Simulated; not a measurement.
Chalcopyrite AgGaSe₂, treated with r²SCAN (plane waves, PAW).

Settings: plane-wave cutoff 560 eV, 8×8×8 k mesh, Fermi–Dirac smearing 0.01 eV, no spin polarisation, scalar-relativistic PAW data made under PBE.

Response to compression and expansion:

Shape and atoms are relaxed at each volume.

```json
[
 {"V (Å³/atom)": "23.880", "P (GPa)": "2.58", "direct gap at Γ (eV)": "0.958", "c (Å)": "10.785", "a (Å)": "5.952"},
 {"V (Å³/atom)": "24.377", "P (GPa)": "1.22", "direct gap at Γ (eV)": "0.896", "c (Å)": "10.907", "a (Å)": "5.980"},
 {"V (Å³/atom)": "24.875", "P (GPa)": "0.00", "direct gap at Γ (eV)": "0.840", "c (Å)": "10.998", "a (Å)": "6.016"},
 {"V (Å³/atom)": "25.372", "P (GPa)": "-1.09", "direct gap at Γ (eV)": "0.788", "c (Å)": "11.088", "a (Å)": "6.051"},
 {"V (Å³/atom)": "25.869", "P (GPa)": "-2.05", "direct gap at Γ (eV)": "0.739", "c (Å)": "11.178", "a (Å)": "6.085"}
]
```

A straight line through the gaps at Γ against ln V gives a volume deformation potential dE_g(Γ)/d ln V of -2.7 eV: the gap at Γ widens under compression.

Measured, for comparison: band gap 1.83 eV (temperature not stated, no zero-point or thermal correction, direct or pseudo-direct at Γ; as tabulated in Ghosh et al. (2024), arXiv:2401.16805).

Note: the bulk modulus comes from volumes at which shape and atoms were relaxed.

Spin–orbit coupling is not included.

The program is an electronic-structure code.
